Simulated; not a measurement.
Data sheet: CoSi2 (DFT)

CoSi2:
```
CELL_PARAMETERS angstrom
      0.00000     2.65602     2.65602
      2.65602     0.00000     2.65602
      2.65602     2.65602     0.00000
ATOMIC_POSITIONS crystal
  Co 0.00000 0.00000 0.00000
  Si 0.25000 0.25000 0.25000
  Si 0.75000 0.75000 0.75000
```

Space group Fm-3m (No. 225), fluorite or antifluorite type; conventional cell a = b = c = 5.3120 Å, α = β = γ = 90.00°.

Method: PBEsol (plane waves, PAW). Geometry: relaxed at this level of theory. Other levels are named where they apply.

**Cell and energy**

```
Property                                                       Value
-----------------------------------------------------  -------------
Volume per atom                                             12.49 Å³
Density                                                   5.10 g/cm³
Formation energy from the elements (no fitted shifts)  -0.58 eV/atom
```

**Electronic structure**

```
Item                                                                        Result
------------------------------------  --------------------------------------------
Electronic character                                             metallic (no gap)
Density of states at the Fermi level  0.34 states/eV per atom (mean over ±0.08 eV)
```

**Magnetism**

```
Property                                           Value
--------------  ----------------------------------------
Magnetic order  non-magnetic (starting moments vanished)
```

**Mechanics**

```
Item                                                                          Result
--------------------------------------------  --------------------------------------
Bulk modulus (Birch–Murnaghan fit)                                           194 GPa
Pressure derivative B′                                                           4.5
Elastic constants (relaxed ions, GPa)               C11 = 262, C12 = 161, C44 = 95.4
Mechanical stability                          stable (all eigenvalues of C positive)
Hill bulk and shear moduli                                          194 and 74.1 GPa
Young's modulus                                                              197 GPa
Poisson's ratio                                                                 0.33
Debye temperature from the elastic constants                                   548 K
```

Measured values beside these (the calculation is for a static lattice, so differences also hold thermal and zero-point effects unless the basis says static lattice):

| quantity | measured | PBEsol | basis and source |
|---|---|---|---|
| a (Å) | 5.365 | 5.312 | room temperature; as given in Ganesh Hegde, R. Chris Bowen, Applied Physics Letters (2014), arXiv:1405.1317 |
| ΔH_f (eV/atom) | -0.36 | -0.58 | room temperature; 298 K; as given in Amanda Wang, Ryan Kingsbury, Matthew McDermott et al., Scientific Reports (2021), doi:10.1038/s41598-021-94550-5 |

The cell was relaxed with PBEsol under the symmetry of its start. The workflow began spin-polarised and lost its moments. As this level gives no gap, shear constants depend on the k-mesh and smearing (Fermi–Dirac, 0.1 eV here). The references are the lowest solids computed at this level, not always the standard phases.

Potentials: the later of the program's two PAW sets.
